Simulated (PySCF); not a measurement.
# HBS (hydrogen boron sulfide): PBE0/def2-TZVPPD

Aim: the energy change on altering one bond length of HBS (hydrogen boron sulfide) at PBE0/def2-TZVPPD, from 2 runs. The job is set up through a Python script.

The calculation is run with PySCF 2.14.0.

1 further run of the same task is left out (set aside as unsound or not needed).

**What was measured.**

From NIST CCCBDB, for the gas: dipole moment 1.3 D.

The runs below are set against these values where they give the same quantity.

### 1 The system as given

HBS: 3 atoms, total charge 0, spin state singlet. SMILES: `B=S`. Geometry: relaxed at PBE0-D4/def2-TZVP.

Bond lengths: B1–S2 1.598 Å, B1–H3 1.175 Å. Angles: S2–B1–H3 180.0°.

### 2 The energy at PBE0/def2-TZVPPD

Input file job.py:

```python
from pyscf import gto, dft

system = gto.M(
    atom=[
    ('B', (-0.038660, -0.014560, 0.134750)),
    ('S', (0.399170, 0.147640, -1.393290)),
    ('H', (-0.360510, -0.133080, 1.258530)),
],
    charge=0,
    max_memory=1860,
    verbose=3,
    basis='def2-tzvppd',
)

mf = dft.RKS(system)
mf.xc = 'pbe0'
mf.conv_tol = 1e-10
mf.grids.level = 5
mf.kernel()
if not mf.converged:
    mf = mf.newton().run(mf.mo_coeff, mf.mo_occ)

e_tot = mf.e_tot
print('E = %.10f Eh' % e_tot)
```

Started as:

```
$ OMP_NUM_THREADS=1 python job.py
```

The program printed:

```text
converged SCF energy = -423.491381208441
E = -423.4913812084 Eh
```

Run time: 6.3 s. Hardware: 1 thread of Intel Xeon Platinum 8488C (Sapphire Rapids), shared host; peak memory 0.51 GiB.

### 3 The distorted shape at the same level

Input file calc.py:

```python
from pyscf import gto, dft

molecule = gto.M(
    atom='B 0.009618 0.003218 -0.033820; S 0.447448 0.165418 -1.561860; H -0.360510 -0.133080 1.258530',
    basis='def2-tzvppd',
    max_memory=1860,
    verbose=3,
    spin=0,
)

mf = dft.RKS(molecule, xc='pbe0')
mf.grids.level = 5
mf.conv_tol = 1e-10
mf.kernel()
if not mf.converged:
    mf = mf.newton().run(mf.mo_coeff, mf.mo_occ)

energy = mf.e_tot
print('E(%s) = %.9f' % ('PBE0', energy))
```

Started as:

```
$ OMP_NUM_THREADS=1 python calc.py
```

The program printed:

```text
converged SCF energy = -423.479729472554
E(PBE0) = -423.479729473
```

It took 6 s on 1 thread of Intel Xeon Platinum 8488C (Sapphire Rapids), shared host; peak memory 0.51 GiB.

### 4 Results

At PBE0/def2-TZVPPD:

| quantity | value |
| --- | --- |
| first shape: total energy | -423.49138 Eh |
| first shape: dipole moment | 1.43 D |
| first shape: HOMO energy | -8.54 eV |
| first shape: LUMO energy | -1.25 eV |
| first shape: HOMO–LUMO gap | 7.29 eV |
| distorted shape: total energy | -423.47973 Eh |
| distorted shape: dipole moment | 1.36 D |
| distorted shape: HOMO energy | -8.58 eV |
| distorted shape: LUMO energy | -1.26 eV |
| distorted shape: HOMO–LUMO gap | 7.32 eV |
| energy change with the B1–H3 bond stretched from 1.175 to 1.351 Å | 0.317 eV |

**Reading.** With the B1–H3 bond stretched from 1.175 to 1.351 Å the energy rises by 0.32 eV (30.6 kJ/mol). Experiment gives 1.30 D for the dipole moment (NIST CCCBDB), so the computed value is 0.13 D (10 %) too high.
